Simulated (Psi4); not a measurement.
**One shape, several levels: singlet NO+**

Wanted: a comparison of 6 runs (BLYP/def2-TZVPPD, SVWN5/def2-TZVPPD, TPSS/def2-TZVPPD, r2SCAN/def2-TZVPPD, revPBE/def2-TZVPPD, MP2/def2-TZVPPD) of singlet NO+. 

The results are computed with Psi4 1.11.

4 further runs of the same task are left out: 4 that didn't finish.

**Experimental background.**

Nitric oxide is a stable gaseous radical with a regular $^2\Pi$ ground state, the $^2\Pi_{1/2}$ component lying below $^2\Pi_{3/2}$ [1]. Its electric dipole moment is small, $0.15872 \pm 0.00002$ D, a value quoted from earlier work [1].

The rotational and fine-structure constants come from high-resolution spectroscopy, with $1\sigma$ uncertainties. A joint fit to several isotopologues gives $Y_{01} = 51111.1842 \pm 0.0011$ MHz for $^{14}$N$^{16}$O [1]. This Dunham coefficient is close to, but not identical with, the Born–Oppenheimer equilibrium rotational constant. The same fit gives an equilibrium spin-orbit constant of $3695477.03 \pm 0.21$ MHz [1]. For $^{14}$N$^{18}$O in its vibrational ground state, terahertz measurements at room temperature on gas enriched to 97% in $^{18}$O give $3691991.767 \pm 0.053$ MHz [1]. The two differ by about 3485 MHz, mostly because the second is averaged over zero-point vibration; a calculation at the equilibrium bond length is therefore better compared with the first.

The magnetic hyperfine constants of $^{14}$N, measured in $^{14}$N$^{18}$O ($v=0$), are $a = 84.214 \pm 0.039$ MHz for the nuclear spin-orbital term, $b_F = 22.425 \pm 0.14$ MHz for the Fermi contact term, and $c = -58.871 \pm 0.2$ MHz and $d = 112.585 \pm 0.011$ MHz for the dipolar terms [1]. For $^{17}$O, the joint fit gives $a = -173.0583 \pm 0.01$ MHz, $b_F = -35.460 \pm 0.11$ MHz, $c = 92.871 \pm 0.17$ MHz and $d = -206.1216 \pm 0.007$ MHz [1]. All four signs are reversed between the nuclei, as their magnetic moments have opposite signs.

The quadrupole coupling constants of $^{14}$N in $^{14}$N$^{18}$O are $eQq_1 = -1.837 \pm 0.027$ MHz (axial) and $eQq_2 = 23.76 \pm 0.74$ MHz (perpendicular) [1]. The corresponding $^{17}$O values are $-1.425 \pm 0.047$ MHz and $-30.02 \pm 1.6$ MHz [1].

At the nitrogen K-edge, the static soft X-ray absorption spectrum of the gas, recorded with a high-harmonic source, has a strong peak at 399.8 eV and weak peaks around 407.5 eV [2]. They are assigned, with the help of ab initio calculations, to excitation of a nitrogen 1s electron into the $2\pi$ orbital and into Rydberg orbitals, respectively [2]. The measured spectrum agrees well with a synchrotron reference [2].

Sources

[1] "Terahertz spectroscopy of N$^{18}$O and isotopic invariant fit of several nitric oxide isotopologs" (2014, arXiv:1412.4974)
[2] "Real-time observation of electronic, vibrational, and rotational dynamics in nitric oxide with attosecond soft X-ray pulses at 400 eV" (2019, arXiv:1904.10456)

The runs below aren't set against these values.

**1. The system as given**

The species is NO+ (2 atoms), meant as a singlet with charge +1. SMILES of the parent species: `[N]=O`. The shape is that of a PBE0-D4/def2-TZVP optimisation. That shape belongs to the parent species and isn't relaxed for this state.

Bond lengths: N1–O2 1.140 Å.

**2. The energy at BLYP/def2-TZVPPD (run 1)**

job.py reads:

```python
import psi4

psi4.set_memory(2200000000)
psi4.set_num_threads(1)
psi4.set_output_file('output.dat', False)

m = psi4.geometry("""
1 1
N     -0.483620     0.177030    -0.243990
O      0.483620    -0.177030     0.243990
symmetry c1
no_reorient
no_com
""")

psi4.set_options({
    'puream': True,
    'e_convergence': 1e-09,
    'd_convergence': 1e-08,
    'scf_type': 'pk',
    'dft_radial_points': 99,
    'dft_spherical_points': 590,
})

energy_value, wavefunction = psi4.energy('blyp/def2-TZVPPD', return_wfn=True)
psi4.oeprop(wavefunction, 'WIBERG_LOWDIN_INDICES', 'MULLIKEN_CHARGES', 'MAYER_INDICES', title='BLYP')
print(f'total energy {energy_value:.8f} hartree = {energy_value * 27.211386:.5f} eV')
for k, v in sorted(psi4.core.scalar_variables().items()):
    print(f'{k:45s} {v:18.10f}')
```

Launch:

```bash
python job.py
```

output.dat:

```text
[...]
  Running in c1 symmetry.
[...]
  Nuclear repulsion =   26.000310596404553
[...]
  Multiplicity = 1
[...]
  Nalpha       = 7
  Nbeta        = 7
[...]
    Number of basis functions: 77
[...]
   @RKS iter   1:  -129.57544970039828    8.28824e-02   1.68789e-03 DIIS/ADIIS
[...]
   @RKS iter   9:  -129.58115680691668   -3.09797e-12   1.82750e-09 DIIS
[...]
    Orbital Energies [Eh]
    ---------------------
    Doubly Occupied:
       1A    -19.400537     2A    -14.649010     3A     -1.603091
       4A     -1.025892     5A     -0.891893     6A     -0.891893
       7A     -0.844298
[...]
  @RKS Final Energy:  -129.58115680691668
   => Energetics <=
    Nuclear Repulsion Energy =             26.0003105964045531
    One-Electron Energy =                -221.8052525274629545
    Two-Electron Energy =                  81.1448130192758725
    DFT Exchange-Correlation Energy =     -14.9210278951341575
    Empirical Dispersion Energy =           0.0000000000000000
    VV10 Nonlocal Energy =                  0.0000000000000000
    Total Energy =                       -129.5811568069166810
[...]
 Multipole Moments:
 ------------------------------------------------------------------------------------
     Multipole            Electronic (a.u.)      Nuclear  (a.u.)        Total (a.u.)
 ------------------------------------------------------------------------------------
 L = 1.  Multiply by 2.5417464519 to convert [e a0] to [Debye]
 Dipole X            :         -1.0147013            0.9139093           -0.1007919
 Dipole Y            :          0.3714333           -0.3345382            0.0368951
 Dipole Z            :         -0.5119246            0.4610743           -0.0508503
 Magnitude           :                                                    0.1187687
[...]
  Mulliken Charges: (a.u.)
   Center  Symbol    Alpha    Beta     Spin     Total
       1     N     3.15272  3.15272  0.00000  0.69456
       2     O     3.84728  3.84728  0.00000  0.30544
   Total alpha =  7.00000, Total beta =  7.00000, Total charge =  1.00000
  Mayer Bond Indices:
[...]
```

On the terminal:

```text
total energy -129.58115681 hartree = -3526.08288 eV
CURRENT ENERGY                                   -129.5811568069
CURRENT REFERENCE ENERGY                         -129.5811568069
DD SOLVATION ENERGY                                 0.0000000000
DFT FUNCTIONAL TOTAL ENERGY                      -129.5811568069
DFT TOTAL ENERGY                                 -129.5811568069
DFT VV10 ENERGY                                     0.0000000000
DFT XC ENERGY                                     -14.9210278951
GRID ELECTRONS ALPHA                                7.0000000004
GRID ELECTRONS BETA                                 7.0000000004
GRID ELECTRONS TOTAL                               14.0000000008
NUCLEAR REPULSION ENERGY                           26.0003105964
ONE-ELECTRON ENERGY                              -221.8052525275
PCM POLARIZATION ENERGY                             0.0000000000
PE ENERGY                                           0.0000000000
SCF ITERATION ENERGY                             -129.5811568069
SCF ITERATIONS                                      9.0000000000
SCF TOTAL ENERGY                                 -129.5811568069
TWO-ELECTRON ENERGY                                81.1448130193
XC GRID RADIAL POINTS                              99.0000000000
XC GRID SPHERICAL POINTS                          590.0000000000
XC GRID TOTAL POINTS                           115277.0000000000
```

Wall time 9 s (1 thread of Intel Xeon at 2.50GHz (Skylake/Cascade Lake), shared host); peak memory 0.51 GiB.

**3. A single-point energy at SVWN5/def2-TZVPPD (run 2)**

calc.inp reads:

```
memory 2200 mb

molecule mol {
  1 1
  N
  O 1 1.139753
  symmetry c1
}

set {
  basis def2-TZVPPD
  puream true
  e_convergence 1e-09
  d_convergence 1e-08
  scf_type pk
  dft_radial_points 99
  dft_spherical_points 590
}

E = energy('scf', dft_functional={"name": "SVWN5", "x_functionals": {"LDA_X": {}}, "c_functionals": {"LDA_C_VWN": {}}})
print_variables()
```

Launch:

```bash
psi4 calc.inp calc.out -n 1
```

calc.out:

```text
[...]
  Running in c1 symmetry.
[...]
  Nuclear repulsion =   26.000303396893884
[...]
  Multiplicity = 1
[...]
  Nalpha       = 7
  Nbeta        = 7
[...]
    Number of basis functions: 77
[...]
   @RKS iter   1:  -128.60562925590889    1.03623e-01   1.45968e-03 DIIS/ADIIS
[...]
   @RKS iter   9:  -128.61155612442670   -2.81375e-12   2.73892e-09 DIIS
[...]
    Orbital Energies [Eh]
    ---------------------
    Doubly Occupied:
       1A    -19.236670     2A    -14.506308     3A     -1.609077
       4A     -1.027757     5A     -0.905761     6A     -0.905761
       7A     -0.848011
[...]
  @RKS Final Energy:  -128.61155612442670
   => Energetics <=
    Nuclear Repulsion Energy =             26.0003033968938837
    One-Electron Energy =                -221.6696109859562682
    Two-Electron Energy =                  80.9517982804064076
    DFT Exchange-Correlation Energy =     -13.8940468157707127
    Empirical Dispersion Energy =           0.0000000000000000
    VV10 Nonlocal Energy =                  0.0000000000000000
    Total Energy =                       -128.6115561244266985
[...]
 Multipole Moments:
 ------------------------------------------------------------------------------------
     Multipole            Electronic (a.u.)      Nuclear  (a.u.)        Total (a.u.)
 ------------------------------------------------------------------------------------
 L = 1.  Multiply by 2.5417464519 to convert [e a0] to [Debye]
 Dipole X            :         -0.0000000            0.0000000           -0.0000000
 Dipole Y            :         -0.0000000            0.0000000           -0.0000000
 Dipole Z            :         -0.1875095            0.0043216           -0.1831879
 Magnitude           :                                                    0.1831879
[...]
```

Wall time 6.3 s (1 thread of Intel Xeon at 2.50GHz (Skylake/Cascade Lake), shared host); peak memory 0.33 GiB.

Runs 3 to 5 aren't shown in full; the table further down has their settings and results.

**4. A single-point energy at MP2/def2-TZVPPD (run 6)**

input.json reads:

```json
{
  "schema_name": "qcschema_input",
  "schema_version": 1,
  "molecule": {
    "schema_name": "qcschema_molecule",
    "schema_version": 2,
    "symbols": ["N", "O"],
    "geometry": [-0.91390935, 0.33453822, -0.46107428, 0.91390935, -0.33453822, 0.46107428],
    "molecular_charge": 1,
    "molecular_multiplicity": 1,
    "fix_symmetry": "c1",
    "fix_com": true,
    "fix_orientation": true
  },
  "driver": "energy",
  "model": {
    "method": "mp2",
    "basis": "def2-TZVPPD"
  },
  "keywords": {
    "puream": true,
    "e_convergence": 1e-09,
    "d_convergence": 1e-08,
    "scf_type": "pk",
    "num_frozen_docc": 2,
    "mp2_type": "conv"
  }
}
```

Launch:

```bash
psi4 --qcschema input.json -n 1 --memory 2200MB
```

stdout:

```text
[...]
  Running in c1 symmetry.
[...]
  Nuclear repulsion =   26.000310514228094
[...]
  Multiplicity = 1
[...]
  Nalpha       = 7
  Nbeta        = 7
[...]
    Number of basis functions: 77
[...]
   @RHF iter   1:  -128.86130529563081   -3.09199e-01   5.11306e-03 ADIIS/DIIS
[...]
   @RHF iter  10:  -128.93623173758880   -7.38964e-13   1.64156e-09 DIIS
[...]
    Orbital Energies [Eh]
    ---------------------
    Doubly Occupied:
       1A    -21.208415     2A    -16.264393     3A     -2.071544
       4A     -1.358598     5A     -1.128564     6A     -1.102001
       7A     -1.102001
[...]
  @RHF Final Energy:  -128.93623173758880
   => Energetics <=
    Nuclear Repulsion Energy =             26.0003105142280937
    One-Electron Energy =                -221.4020507135478226
    Two-Electron Energy =                  66.4655084617309484
    Total Energy =                       -128.9362317375887983
[...]
 Multipole Moments:
 ------------------------------------------------------------------------------------
     Multipole            Electronic (a.u.)      Nuclear  (a.u.)        Total (a.u.)
 ------------------------------------------------------------------------------------
 L = 1.  Multiply by 2.5417464519 to convert [e a0] to [Debye]
 Dipole X            :         -1.1503468            0.9139093           -0.2364375
 Dipole Y            :          0.4210866           -0.3345382            0.0865484
 Dipole Z            :         -0.5803588            0.4610743           -0.1192845
 Magnitude           :                                                    0.2786074
[...]
	SCS-MP2 Total Energy (a.u.)        :  -129.35808799559391
	SOS-MP2 Total Energy (a.u.)        :  -129.35234147701394
	SCSN-MP2 Total Energy (a.u.)       :  -129.13557792678074
[...]
	SOS-PI-MP2 Total Energy (a.u.)     :  -129.38434991850818
[...]
	MP2 Total Energy (a.u.)            :  -129.36958103275390
[...]
```

The result, in JSON:

```text
{
 "driver": "energy",
 "model": {
  "method": "mp2",
  "basis": "def2-TZVPPD"
 },
 "success": true,
 "return_result": -129.3695810327539,
 "properties": {
  "calcinfo_nbasis": 77,
  "calcinfo_nmo": 77,
  "calcinfo_nalpha": 7,
  "calcinfo_nbeta": 7,
  "calcinfo_natom": 2,
  "nuclear_repulsion_energy": 26.000310514228094,
  "return_energy": -129.3695810327539,
  "scf_one_electron_energy": -221.40205071354782,
  "scf_two_electron_energy": 66.46550846173095,
  "scf_dipole_moment": [-0.2364374888039662, 0.08654838322044811, -0.11928452781490428],
  "scf_total_energy": -128.9362317375888,
  "scf_iterations": 10,
  "mp2_same_spin_correlation_energy": -0.11326488022267868,
  "mp2_opposite_spin_correlation_energy": -0.3200844149424224,
  "mp2_singles_energy": 0.0,
  "mp2_doubles_energy": -0.43334929516510107,
  "mp2_correlation_energy": -0.433349295165101,
  "mp2_total_energy": -129.3695810327539
 }
}
```

Wall time 11 s (1 thread of Intel Xeon at 2.50GHz (Skylake/Cascade Lake), shared host); peak memory 0.33 GiB.

**5. All runs side by side**

```
run               level                 properties      task  energy (Eh)  HOMO energy (eV)  LUMO energy (eV)  HOMO–LUMO gap (eV)  wall time
  1    BLYP/def2-TZVPPD  (wiberg, mulliken, mayer)    energy  -129.581157            -22.97            -15.32                7.65        9 s
  2   SVWN5/def2-TZVPPD                          –    energy  -128.611556            -23.08            -15.62                7.46      6.3 s
  3    TPSS/def2-TZVPPD                          –    energy  -129.605184            -23.24            -15.23                8.01       18 s
  4  r2SCAN/def2-TZVPPD   (wiberg, lowdin, dipole)    energy  -129.515300            -23.58            -15.19                8.40       16 s
  5  revPBE/def2-TZVPPD                          –  gradient  -129.561896            -22.96            -15.27                7.69       15 s
  6     MP2/def2-TZVPPD                          –    energy  -129.369581            -29.99             -8.65               21.34       11 s
```

**6. What came out**

```
                                          quantity          value
                               run 6: total energy  -129.36958 Eh
        run 6: HOMO energy (Hartree–Fock orbitals)      -29.99 eV
        run 6: LUMO energy (Hartree–Fock orbitals)       -8.65 eV
      run 6: HOMO–LUMO gap (Hartree–Fock orbitals)       21.34 eV
run 6: correlation energy (2 core orbitals frozen)     -433.3 mEh
```

What this shows: Over runs 1, 2, 3, 4, 5 the HOMO–LUMO gap runs from 7.46 eV (SVWN5/def2-TZVPPD) to 8.40 eV (r2SCAN/def2-TZVPPD). Totals of different functionals can't be ranked against each other. All runs together took 76 s, the longest 18 s.
